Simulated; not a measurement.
According to PBE in a plane-wave PAW code, CuCl in the zinc blende structure (F-43m) relaxes to a = 5.424 Å. Cu has 4 nearest neighbours from 2.35 Å (tetrahedral); Cl has 4 nearest neighbours from 2.35 Å (tetrahedral). Its formation energy from the elements is -0.38 eV/atom, with no fitted shifts.

It is gapped at this level: 0.53 eV (direct). The valence maximum lies at Γ and the conduction minimum at Γ. The screened hybrid HSE06 puts the gap at 2.36 eV. The electron mass is 0.22 mₑ (isotropic).

The bulk modulus is 48.7 GPa. The relaxed-ion elastic constants in GPa are C11 = 57.0, C12 = 44.5, C44 = 15.9. The elastic constants imply a Debye temperature near 202 K. Perturbation theory gives ε∞ = 5.27. Letting the ions move raises it to ε0 = 9.35. Born charges are Cu +1.14, Cl -1.14 e. The phonon dispersion is stable (no imaginary branch). Without the LO–TO term the highest mode at Γ lies at 131 cm⁻¹. Bader charges are Cu +0.60, Cl -0.60 e.

Measured, for comparison: gap (eV) 3.39 [0 K or low temperature; 2 K; as given in arXiv:1206.3780] against 0.53; HSE06 2.36; a (Å) 5.409 [0 K or low temperature; extrapolated to low temperature; as given in arXiv:1206.3780] against 5.424; B₀ (GPa) 38.1 [temperature not stated; as given in Abhijith M. Gopakumar, M. K. Gupta, R. Mittal et al., Physical Chemistry Chemical Physics (2017), arXiv:1612.07068] against 48.7. The calculation is for a static lattice.

The cell was relaxed with PBE under the symmetry of its start. The run is not spin-polarised. The references are the lowest solids computed at this level, not always the standard phases (solids in place of the gases).

Potentials: the later of the program's two PAW sets.
